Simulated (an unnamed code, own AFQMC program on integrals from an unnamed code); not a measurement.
# B₂H (doublet): AFQMC on the coupled-cluster ladder, cc-pVDZ, part 2 of 3

unnamed code, Gaussian basis, and an in-house AFQMC program on its integrals; all values are calculated; cc-pVDZ, frozen cores. The steps go on from the part before.

## 14. CCSD(T) on UHF

in.yaml reads:

```yaml
crystal:
  periodic: [false, false, false]
  atoms:
    - {symbol: B, position_ang: [0.000000, 0.000000, 0.115089]}
    - {symbol: B, position_ang: [0.000000, 0.000000, -1.407623]}
    - {symbol: H, position_ang: [0.000000, 0.000000, 1.292533]}
basis:
  gaussian: {orbitals: def2-TZVPP}
magnetization: {spin_polarized: true, initial_magnetization: 1}
correlation: {method: ccsd_t, electrons: outside_noble_gas}
```

Started as:

```sh
$ dft run in.yaml --threads 1 --pin off --events-out ev --progress --plain --max-ram 16896MiB --backend cuda --devices 0, --max-vram 18GiB
```

The program printed (excerpt; [...] marks lines left out):

```text
Functional definition: HF
  name "HF"
  cite "Fock, Z. Phys. 61, 126 (1930) doi:10.1007/BF01340294"
  parent pbe
[...]
463 factors; integrals over basis functions are off by at most 1.1e-3 eV
[...]
mean field -1354.61338399 eV, -49.7811236719 hartree, gradient 4.6e-6 eV, S^2 1.764639; 17 other end points of the search recorded, 0 dependent functions left out
determinant -1354.61338399 eV, -49.7811236719 hartree, with singles and doubles -1358.86561999 eV, -49.9373904626 hartree
[...]
second order -3.39432174 eV of doubles, -0.00000000 eV of singles
cycle   1  -4.32808394 eV  change   -8.0e-7 eV  update   2.2e-6
perturbative correction -0.32280931 eV, -0.0118630233 hartree
WARN: in the space of 8 natural orbitals, full CI finds another state of this spin 0.145 eV below this run's state, or below the method's energy where it doesn't find this run's state
WARN: the results are in doubt because among natural orbitals full CI differs from the method by +1.277 eV
Total energy: -1359.12504131 eV, -49.9469240202 hartree
In doubt: among natural orbitals full CI differs from the method by +1.277 eV
```

It took 6 s on 1 × NVIDIA H100 80GB HBM3 with 1 thread of AMD EPYC 7R13 (Zen 3), shared host; peak host memory 0.84 GiB.

From the report: ⟨S²⟩ of the determinant 1.768 (pure doublet: 0.75); correlation -4.6509 eV; T1 0.022; largest double amplitude 0.22. The determinant is far from a pure spin state, so its energy mixes those of several spin states (harmless only where they are near-degenerate, as at dissociation). Mind the lines of doubt at the end of the log.

## 15. CCSD(T) on UHF

in.yaml: that of step 14 with these lines changed.

```diff
@@ -7,3 +7,3 @@
 basis:
-  gaussian: {orbitals: def2-TZVPP}
+  gaussian: {orbitals: "def2-QZVPP.json"}
 magnetization: {spin_polarized: true, initial_magnetization: 1}
```

Launched as before.

The program printed (excerpt; [...] marks lines left out):

```text
Functional definition: HF
  name "HF"
  cite "Fock, Z. Phys. 61, 126 (1930) doi:10.1007/BF01340294"
  parent pbe
[...]
870 factors; integrals over basis functions are off by at most 1.2e-3 eV
[...]
mean field -1354.67327065 eV, -49.7833244660 hartree, gradient 2.0e-6 eV, S^2 1.765272; 18 other end points of the search recorded, 0 dependent functions left out
determinant -1354.67327065 eV, -49.7833244660 hartree, with singles and doubles -1359.17443963 eV, -49.9487393750 hartree
[...]
second order -3.64526391 eV of doubles, -0.00000000 eV of singles
cycle   1  -4.50632913 eV  change   -3.2e-7 eV  update   3.4e-6
perturbative correction -0.33407428 eV, -0.0122770034 hartree
WARN: in the space of 8 natural orbitals, full CI finds another state of this spin 0.139 eV below this run's state, or below the method's energy where it doesn't find this run's state
WARN: the results are in doubt because among natural orbitals full CI differs from the method by +1.270 eV
Total energy: -1359.37057321 eV, -49.9559471509 hartree
In doubt: among natural orbitals full CI differs from the method by +1.270 eV
```

Run time: 16 s. Hardware: 1 × NVIDIA H100 80GB HBM3 with 1 thread of AMD EPYC 7R13 (Zen 3), shared host; peak host memory 0.92 GiB.

From the report: ⟨S²⟩ of the determinant 1.768 (pure doublet: 0.75); correlation -4.8404 eV; T1 0.022; largest double amplitude 0.20. The determinant is far from a pure spin state, so its energy mixes those of several spin states (harmless only where they are near-degenerate, as at dissociation). Mind the lines of doubt at the end of the log.

## 16. PBE (unrestricted)

in.yaml: that of step 15 with these lines changed.

```diff
@@ -7,4 +7,5 @@
 basis:
-  gaussian: {orbitals: "def2-QZVPP.json"}
+  gaussian: {orbitals: def2-TZVP}
 magnetization: {spin_polarized: true, initial_magnetization: 1}
-correlation: {method: ccsd_t, electrons: outside_noble_gas}
+hamiltonian: {xc: {name: PBE}}
+output: {orbitals: {seedname: orbitals}}
```

Started as:

```sh
$ dft run in.yaml --threads 1 --pin off --events-out ev --progress --plain --max-ram 5632MiB --backend cpu
```

The program printed (excerpt; [...] marks lines left out):

```text
Functional definition: PBE
  name "PBE"
  cite "Perdew, Burke & Ernzerhof, Phys. Rev. Lett. 77, 3865 (1996) doi:10.1103/PhysRevLett.77.3865"
  parent pbe
[...]
382 factors; their error is unknown
[...]
mean field -1360.54274336 eV, -49.9990236094 hartree, gradient 1.2e-5 eV, S^2 1.755544; 12 other end points of the search recorded, 0 dependent functions left out
reference -1360.54277867 eV, -49.9990249072 hartree; 6, 5 occupied and 62, 63 virtual orbitals, 382 factors
Total energy: -1360.54277867 eV, -49.9990249072 hartree
```

It took 5.5 s on 1 thread of AMD EPYC 7R13 (Zen 3), shared host; peak memory 0.69 GiB.

From the report: ⟨S²⟩ of the determinant 1.756 (pure doublet: 0.75). The determinant is far from a pure spin state, so its energy mixes those of several spin states (harmless only where they are near-degenerate, as at dissociation).

## 17. r2SCAN (unrestricted)

in.yaml: that of step 16 with these lines changed.

```diff
@@ -9,3 +9,2 @@
 magnetization: {spin_polarized: true, initial_magnetization: 1}
-hamiltonian: {xc: {name: PBE}}
-output: {orbitals: {seedname: orbitals}}
+hamiltonian: {xc: {name: r2SCAN}}
```

The command is unchanged.

The program printed (excerpt; [...] marks lines left out):

```text
Functional definition: r2SCAN
  name "r2SCAN"
  cite "Furness, Kaplan, Ning, Perdew & Sun, J. Phys. Chem. Lett. 11, 8208 (2020) doi:10.1021/acs.jpclett.0c02405"
  cite "Furness, Kaplan, Ning, Perdew & Sun, J. Phys. Chem. Lett. 11, 9248 (2020) doi:10.1021/acs.jpclett.0c03077"
  parent r2scan
[...]
382 factors; their error is unknown
[...]
mean field -1362.22572718 eV, -50.0608721240 hartree, gradient 2.3e-5 eV, S^2 1.761624; 9 other end points of the search recorded, 0 dependent functions left out
reference -1362.22574194 eV, -50.0608726664 hartree; 6, 5 occupied and 62, 63 virtual orbitals, 382 factors
Total energy: -1362.22574194 eV, -50.0608726664 hartree
```

Wall time 6 s (1 thread of AMD EPYC 7R13 (Zen 3), shared host); peak memory 0.69 GiB.

From the report: ⟨S²⟩ of the determinant 1.762 (pure doublet: 0.75). The determinant is far from a pure spin state, so its energy mixes those of several spin states (harmless only where they are near-degenerate, as at dissociation).

## 18. PBE0 (unrestricted)

in.yaml: that of step 17 with these lines changed.

```diff
@@ -9,2 +9,3 @@
 magnetization: {spin_polarized: true, initial_magnetization: 1}
-hamiltonian: {xc: {name: r2SCAN}}
+hamiltonian: {xc: {name: PBE0}}
+output: {orbitals: {seedname: orbitals}}
```

Same command.

The program printed (excerpt; [...] marks lines left out):

```text
Functional definition: PBE0
  name "PBE0"
  cite "Adamo & Barone, J. Chem. Phys. 110, 6158 (1999) doi:10.1063/1.478522"
  cite "Perdew, Burke & Ernzerhof, Phys. Rev. Lett. 77, 3865 (1996) doi:10.1103/PhysRevLett.77.3865"
  parent pbe
[...]
382 factors; their error is unknown
[...]
mean field -1360.91222658 eV, -50.0126018675 hartree, gradient 3.5e-6 eV, S^2 1.756980; 9 other end points of the search recorded, 0 dependent functions left out
reference -1360.91225304 eV, -50.0126028396 hartree; 6, 5 occupied and 62, 63 virtual orbitals, 382 factors
Total energy: -1360.91225304 eV, -50.0126028396 hartree
```

Wall time 4.4 s (1 thread of AMD EPYC 7R13 (Zen 3), shared host); peak memory 0.69 GiB.

From the report: ⟨S²⟩ of the determinant 1.757 (pure doublet: 0.75). The determinant is far from a pure spin state, so its energy mixes those of several spin states (harmless only where they are near-degenerate, as at dissociation).

## 19. B3LYP (unrestricted)

in.yaml: that of step 18 with these lines changed.

```diff
@@ -9,3 +9,2 @@
 magnetization: {spin_polarized: true, initial_magnetization: 1}
-hamiltonian: {xc: {name: PBE0}}
-output: {orbitals: {seedname: orbitals}}
+hamiltonian: {xc: {name: B3LYP}}
```

The command is unchanged.

The program printed (excerpt; [...] marks lines left out):

```text
Functional definition: B3LYP
  name "B3LYP"
  cite "Stephens, Devlin, Chabalowski & Frisch, J. Phys. Chem. 98, 11623 (1994) doi:10.1021/j100096a001"
  cite "Becke, Phys. Rev. A 38, 3098 (1988) doi:10.1103/PhysRevA.38.3098"
  cite "Lee, Yang & Parr, Phys. Rev. B 37, 785 (1988) doi:10.1103/PhysRevB.37.785"
  cite "Vosko, Wilk & Nusair, Can. J. Phys. 58, 1200 (1980) doi:10.1139/p80-159"
[...]
382 factors; their error is unknown
[...]
mean field -1363.19676992 eV, -50.0965572867 hartree, gradient 4.0e-6 eV, S^2 1.755052; 9 other end points of the search recorded, 0 dependent functions left out
reference -1363.19696424 eV, -50.0965644277 hartree; 6, 5 occupied and 62, 63 virtual orbitals, 382 factors
Total energy: -1363.19696424 eV, -50.0965644277 hartree
```

It took 4.7 s on 1 thread of AMD EPYC 7R13 (Zen 3), shared host; peak memory 0.69 GiB.

From the report: ⟨S²⟩ of the determinant 1.755 (pure doublet: 0.75). The determinant is far from a pure spin state, so its energy mixes those of several spin states (harmless only where they are near-degenerate, as at dissociation).

## 20. wB97M-V (unrestricted)

in.yaml: that of step 19 with these lines changed.

```diff
@@ -9,2 +9,3 @@
 magnetization: {spin_polarized: true, initial_magnetization: 1}
-hamiltonian: {xc: {name: B3LYP}}
+hamiltonian: {xc: {name: wB97M-V}}
+output: {orbitals: {seedname: orbitals}}
```

Same command.

The program printed (excerpt; [...] marks lines left out):

```text
Functional definition: wB97M-V
  name "wB97M-V"
  cite "Mardirossian & Head-Gordon, J. Chem. Phys. 144, 214110 (2016) doi:10.1063/1.4952647"
  cite "Becke, J. Chem. Phys. 107, 8554 (1997) doi:10.1063/1.475007"
  cite "Vydrov & Van Voorhis, J. Chem. Phys. 133, 244103 (2010) doi:10.1063/1.3521275"
  # Of w^i u^j: cxij and so on, Table III.
[...]
  gx(w, u) = 1 - cx + cx01*u + cx10*w
[...]
      + integral(e_c_pw_mod_opposite_spin*gos(b97_w_opposite, b97_u_opposite)) + vv10(b, c)
382 factors; their error is unknown
113 factors; integrals over basis functions are off by at most 3.2e-5 eV
[...]
mean field -1361.91463512 eV, -50.0494397017 hartree, gradient 3.5e-6 eV, S^2 1.752461; 9 other end points of the search recorded, 0 dependent functions left out
reference -1361.91467178 eV, -50.0494410490 hartree; 6, 5 occupied and 62, 63 virtual orbitals, 382 factors
Total energy: -1361.91467178 eV, -50.0494410490 hartree
```

It took 18 s on 1 thread of AMD EPYC 7R13 (Zen 3), shared host; peak memory 0.69 GiB.

From the report: ⟨S²⟩ of the determinant 1.752 (pure doublet: 0.75). The determinant is far from a pure spin state, so its energy mixes those of several spin states (harmless only where they are near-degenerate, as at dissociation).

## 21. B2PLYP (unrestricted)

in.yaml: that of step 20 with these lines changed.

```diff
@@ -9,3 +9,3 @@
 magnetization: {spin_polarized: true, initial_magnetization: 1}
-hamiltonian: {xc: {name: wB97M-V}}
-output: {orbitals: {seedname: orbitals}}
+hamiltonian: {xc: {name: B2PLYP}}
+correlation: {electrons: outside_noble_gas}
```

Launched as before.

The program printed (excerpt; [...] marks lines left out):

```text
Functional definition: B2PLYP
  name "B2PLYP"
  cite "Grimme, J. Chem. Phys. 124, 034108 (2006) doi:10.1063/1.2148954"
  cite "Becke, Phys. Rev. A 38, 3098 (1988) doi:10.1103/PhysRevA.38.3098"
  cite "Lee, Yang & Parr, Phys. Rev. B 37, 785 (1988) doi:10.1103/PhysRevB.37.785"
[...]
442 factors; integrals over basis functions are off by at most 7.6e-4 eV
[...]
mean field -1360.21553354 eV, -49.9869988704 hartree, gradient 1.7e-6 eV, S^2 1.758095; 10 other end points of the search recorded, 0 dependent functions left out
2 core orbitals not correlated: weight in the atoms' cores, before any rotation towards them, 1.000 or more for the frozen orbitals, at most 0.000 for the correlated occupied ones
reference -1360.21565561 eV, -49.9870033562 hartree; 4, 3 occupied and 62, 63 virtual orbitals, 442 factors
second order -4.27345390 eV of doubles, -0.00000000 eV of singles
Total energy: -1361.36948816 eV, -50.0294059205 hartree
```

It took 4.3 s on 1 thread of AMD EPYC 7R13 (Zen 3), shared host; peak memory 0.69 GiB.

From the report: ⟨S²⟩ of the determinant 1.758 (pure doublet: 0.75). The determinant is far from a pure spin state, so its energy mixes those of several spin states (harmless only where they are near-degenerate, as at dissociation).

## 22. Phaseless AFQMC, CISD trial on UHF

It reads the integrals that the CCSD(T) run on this determinant wrote.

Started as:

```sh
$ afqmc ham --method phaseless --trial cisd --walkers 4000 --populations 20 --least-time 60 --time-step 0.005 --steps-per-block 50 --equilibration-blocks 28 --max-blocks 4000 --target-error 0.00016 --factor-cut 1e-05 --start spin_pure --seed 6778 --release-times 0.24,0.51,0.99,1.62,2.4 --release-step 0.03 --release-every 3 --taylor-order 6
```

The program printed:

```text
orbitals 31  electrons 4 3  factors 232 of 308
reference energy -49.76365571 Eh
CCSD correlation -0.13801150 Eh in 15 cycles, weight of the determinant in the CISD state 0.7721
energy of the start -49.927311 Eh
 block  time / (1/Eh)  mean weight  energy / Eh
     1     0.250  0.9996  -49.906885
     2     0.500  0.9996  -49.896241
     3     0.750  0.9997  -49.890943
     4     1.000  0.9999  -49.888226
     5     1.250  1.0001  -49.886354
     6     1.500  0.9999  -49.884845
     7     1.750  1.0001  -49.884537
     8     2.000  0.9999  -49.883515
     9     2.250  0.9999  -49.883751
    10     2.500  0.9998  -49.883441
    11     2.750  0.9998  -49.883356
    13     3.250  1.0000  -49.882990
    15     3.750  0.9998  -49.882603
    17     4.250  0.9997  -49.882175
    19     4.750  1.0000  -49.882623
    21     5.250  1.0001  -49.883070
    23     5.750  0.9998  -49.883731
    25     6.250  0.9999  -49.883491
    27     6.750  1.0000  -49.882887
    29     7.250  0.9995  -49.882713
    31     7.750  1.0000  -49.883694
    33     8.250  0.9999  -49.882727
    35     8.750  1.0001  -49.882960
    37     9.250  1.0000  -49.882984
    39     9.750  1.0004  -49.883164
    41    10.250  1.0002  -49.883113
    43    10.750  1.0004  -49.883830
    45    11.250  1.0000  -49.882519
    47    11.750  1.0001  -49.882685
    49    12.250  1.0002  -49.883235
    51    12.750  1.0000  -49.882939
    53    13.250  0.9999  -49.882962
    55    13.750  0.9998  -49.882228
    57    14.250  0.9996  -49.882892
    59    14.750  0.9999  -49.881960
    61    15.250  1.0001  -49.881646
    63    15.750  1.0002  -49.882015
    65    16.250  1.0003  -49.882169
    67    16.750  0.9999  -49.882110
    69    17.250  1.0000  -49.882683
    71    17.750  1.0001  -49.883163
    73    18.250  0.9998  -49.881777
    75    18.750  0.9997  -49.880796
    77    19.250  1.0001  -49.882454
    79    19.750  0.9999  -49.883083
    81    20.250  1.0000  -49.882357
    83    20.750  0.9999  -49.882213
    85    21.250  1.0000  -49.882403
    87    21.750  0.9999  -49.882102
    89    22.250  1.0000  -49.882066
    91    22.750  1.0005  -49.881775
    93    23.250  0.9997  -49.882081
    95    23.750  1.0002  -49.883137
    97    24.250  1.0002  -49.882069
    99    24.750  1.0002  -49.881992
   101    25.250  1.0001  -49.881982
   103    25.750  0.9994  -49.882118
   105    26.250  1.0002  -49.882118
   107    26.750  1.0002  -49.882547
   109    27.250  1.0002  -49.882656
   111    27.750  1.0003  -49.882355
   113    28.250  1.0004  -49.882094
   115    28.750  1.0002  -49.882152
   117    29.250  0.9998  -49.884640
error from the spread of 20 populations
released: time / (1/Eh)  energy / Eh  error  mean overlap
  0.24  -49.882498  0.000167  0.9987
  0.51  -49.882321  0.000126  0.9989
  0.99  -49.882185  0.000184  0.9958
  1.62  -49.882309  0.000235  0.9976
  2.40  -49.881799  0.000415  0.9941
energy -49.882473 +/- 0.000092 Eh
```

Hardware: 1 × NVIDIA H100 80GB HBM3 with 2 threads of AMD EPYC 7R13 (Zen 3), shared host.

Energy -1357.3712 ± 0.0025 eV. Caveats: constraint bias not in the error; large difference; lower state.

## 23. Phaseless AFQMC, single-determinant trial on UHF

It reads the integrals that the CCSD(T) run on this determinant wrote.

Started as:

```sh
$ afqmc ham --method phaseless --trial hf --walkers 4000 --populations 20 --least-time 40 --time-step 0.005 --steps-per-block 20 --equilibration-blocks 112 --max-blocks 4000 --target-error 0.0008 --factor-cut 1e-05 --start spin_pure --seed 3698 --taylor-order 6
```

The program printed:

```text
orbitals 31  electrons 4 3  factors 232 of 308
reference energy -49.76365571 Eh
CCSD correlation -0.13801150 Eh in 15 cycles, weight of the determinant in the CISD state 0.7721
energy of the start -49.748717 Eh
 block  time / (1/Eh)  mean weight  energy / Eh
     1     0.100  0.9999  -49.770423
     2     0.200  1.0003  -49.787608
     3     0.300  1.0005  -49.801021
     4     0.400  1.0005  -49.812642
     5     0.500  1.0006  -49.822792
     6     0.600  1.0006  -49.830828
     7     0.700  1.0005  -49.837791
     8     0.800  1.0004  -49.844390
     9     0.900  1.0003  -49.849030
    10     1.000  1.0005  -49.852838
    13     1.300  1.0003  -49.859247
    17     1.700  1.0003  -49.867418
    21     2.100  1.0000  -49.871847
    25     2.500  1.0001  -49.872298
    29     2.900  0.9996  -49.875340
    33     3.300  0.9999  -49.876074
    37     3.700  1.0002  -49.877116
    41     4.100  0.9999  -49.878907
    45     4.500  1.0002  -49.877258
    49     4.900  1.0000  -49.875543
    53     5.300  1.0000  -49.874784
    57     5.700  1.0000  -49.877711
    61     6.100  0.9997  -49.875294
    65     6.500  1.0000  -49.873554
    69     6.900  1.0000  -49.875854
    73     7.300  0.9999  -49.876606
    77     7.700  1.0000  -49.876105
    81     8.100  1.0002  -49.875820
    85     8.500  0.9993  -49.872218
    89     8.900  1.0003  -49.871837
    93     9.300  0.9997  -49.874297
    97     9.700  0.9997  -49.871066
   101    10.100  0.9996  -49.872846
   105    10.500  1.0003  -49.872268
   109    10.900  1.0003  -49.870235
   113    11.300  0.9998  -49.873830
   117    11.700  1.0000  -49.871665
   121    12.100  0.9999  -49.870867
   125    12.500  1.0000  -49.871667
   129    12.900  0.9997  -49.870765
   133    13.300  0.9996  -49.870456
   137    13.700  0.9999  -49.870242
   141    14.100  0.9999  -49.871677
   145    14.500  0.9999  -49.873601
   149    14.900  1.0000  -49.871551
   153    15.300  1.0000  -49.874824
   157    15.700  1.0003  -49.874257
   161    16.100  1.0001  -49.870587
   165    16.500  0.9997  -49.869666
   169    16.900  1.0003  -49.870785
   173    17.300  1.0002  -49.872042
   177    17.700  0.9998  -49.871024
   181    18.100  1.0000  -49.871353
   185    18.500  1.0000  -49.868088
   189    18.900  1.0001  -49.871476
error from the spread of 20 populations
energy -49.871523 +/- 0.000532 Eh
```

Energy -1357.0733 ± 0.0145 eV. Caveats: constraint bias not in the error; large difference; lower state.

## 24. CCSD(T) on ROHF

in.yaml reads:

```yaml
crystal:
  periodic: [false, false, false]
  atoms:
    - {symbol: B, position_ang: [0.000000, 0.000000, 0.115089]}
    - {symbol: B, position_ang: [0.000000, 0.000000, -1.407623]}
    - {symbol: H, position_ang: [0.000000, 0.000000, 1.292533]}
basis:
  gaussian: {orbitals: cc-pVDZ}
magnetization: {spin_polarized: false, initial_magnetization: 1}
correlation: {method: ccsd_t, electrons: outside_noble_gas, hamiltonian_folder: ham}
```

Started as:

```sh
$ dft run in.yaml --threads 1 --pin off --events-out ev --progress --plain --max-ram 16896MiB --backend cuda --devices 0, --max-vram 18GiB
```

The program printed (excerpt; [...] marks lines left out):

```text
Functional definition: HF
  name "HF"
  cite "Fock, Z. Phys. 61, 126 (1930) doi:10.1007/BF01340294"
  parent pbe
[...]
308 factors; integrals over basis functions are off by at most 1.3e-3 eV
[...]
mean field -1353.17272488 eV, -49.7281804261 hartree, gradient 1.8e-6 eV, S^2 0.750000; 8 other end points of the search recorded, 0 dependent functions left out
[...]
2 core orbitals not correlated: weight in the atoms' cores, before any rotation towards them, 1.000 or more for the frozen orbitals, at most 0.000 for the correlated occupied ones
reference -1353.17272488 eV, -49.7281804261 hartree; 4, 3 occupied and 27, 28 virtual orbitals, 308 factors
second order -3.11196613 eV of doubles, -0.03262218 eV of singles
cycle   1  -4.04282735 eV  change    1.3e-6 eV  update   1.5e-6
perturbative correction -0.15851058 eV, -0.0058251562 hartree
Total energy: -1357.37406281 eV, -49.8825767473 hartree
```

It took 27 s on 1 × NVIDIA H100 80GB HBM3 with 1 thread of AMD EPYC 7R13 (Zen 3), shared host; peak host memory 1.5 GiB.

From the report: correlation -4.2013 eV; T1 0.028; largest double amplitude 0.16.

This run also writes the integrals to the folder ham.

## 25. Full CI in the symmetry of the determinant

in.yaml: that of step 24 with these lines changed.

```diff
@@ -7,4 +7,4 @@
 basis:
-  gaussian: {orbitals: cc-pVDZ}
+  gaussian: {orbitals: cc-pVDZ, occupation: {up: {"A1": 5, "B1": 1}, down: {"A1": 4, "B1": 1}}}
 magnetization: {spin_polarized: false, initial_magnetization: 1}
-correlation: {method: ccsd_t, electrons: outside_noble_gas, hamiltonian_folder: ham}
+correlation: {method: fci, electrons: outside_noble_gas}
```

The command is unchanged.

The program printed (excerpt; [...] marks lines left out):

```text
Functional definition: HF
  name "HF"
  cite "Fock, Z. Phys. 61, 126 (1930) doi:10.1007/BF01340294"
  parent pbe
[...]
564 factors; integrals over basis functions are off by at most 2.1e-7 eV
[...]
mean field -1353.17272832 eV, -49.7281805523 hartree, gradient 1.9e-6 eV, S^2 0.750000; 0 other end points of the search recorded, 0 dependent functions left out
[...]
unrestricted determinant -1354.27276207 eV, -49.7686060470 hartree, S^2 1.7605
2 core orbitals not correlated: weight in the atoms' cores, before any rotation towards them, 1.000 or more for the frozen orbitals, at most 0.000 for the correlated occupied ones
reference -1353.17272832 eV, -49.7281805523 hartree; 4, 3 occupied and 27, 28 virtual orbitals, 564 factors
state -1357.57646249 eV, -49.8900147980 hartree
Total energy: -1357.57646249 eV, -49.8900147980 hartree
```

It took 14 s on 1 × NVIDIA H100 80GB HBM3 with 1 thread of AMD EPYC 7R13 (Zen 3), shared host; peak host memory 1.5 GiB.

From the report: 35,362,432 determinants, symmetry A1.

(Continued in part 3 of 3.)
